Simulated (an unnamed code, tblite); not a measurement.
How well does each level of theory give the equilibrium lattice constant a of zinc-blende AgI (metastable phase)?

Reference value: 6.499 Å (measured, temperature not stated, no zero-point or thermal correction; as tabulated in Jana et al. (2018), arXiv:1803.03840).

Task: Put these levels in order of the equilibrium lattice constant a that they give for zinc-blende AgI (metastable phase), smallest first: GFN1-xTB (tblite), Hartree–Fock (unnamed code), LDA (unnamed code), PBE-D4 (unnamed code).

Result: LDA (6.348 Å), PBE-D4 (6.493 Å), GFN1-xTB (6.605 Å), Hartree–Fock (7.120 Å)

Differences against the reference: GFN1-xTB +1.63 %, LDA -2.32 %, PBE-D4 -0.09 %, Hartree–Fock +9.56 %.

The reference isn't brought to a static lattice, while the calculations are for one, so the differences are not the levels' errors alone. A static lattice is as a rule a little smaller than the measured one.  Hartree–Fock: the method leaves out electron correlation, and with it dispersion, which would draw the ions closer together. GFN1-xTB: the method was fitted mainly to molecules. GFN1-xTB: the run uses a supercell at the zone centre in place of a k mesh. Cutoffs and k meshes differ between the levels. The unnamed code's density-functional and Hartree–Fock values are scalar-relativistic unless marked +SOC, with PAW data made under PBE.

Differences are worked out from the printed values.
